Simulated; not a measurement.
In PBE in a plane-wave PAW code, MgB$_{2}$ in the hexagonal phase (P6/mmm; Mg on 1a, B on 2d) relaxes to a = 3.072 Å, c = 3.536 Å. Its formation energy from the elements is -0.13 eV/atom, with no fitted shifts.

Electronic character: metallic (no gap).

An equation-of-state fit gives a bulk modulus of 143 GPa.

Measured, for comparison: a (Å) 3.083 [room temperature; 300 K; as given in I. Loa, K. Kunc, K. Syassen et al., Physical review. B, Condensed matter (2002), arXiv:cond-mat/0206051] against 3.072; c (Å) 3.521 [room temperature; 300 K; as given in I. Loa, K. Kunc, K. Syassen et al., Physical review. B, Condensed matter (2002), arXiv:cond-mat/0206051] against 3.536; ΔH_f (eV/atom) -0.32 [room temperature; 298 K; as given in Amanda Wang, Ryan Kingsbury, Matthew McDermott et al., Scientific Reports (2021), doi:10.1038/s41598-021-94550-5] against -0.13. The calculation is for a static lattice.

Symmetry was held in the PBE relaxation. The references are the lowest solids computed at this level, not always the standard phases.

Potentials: the later of the program's two PAW sets.
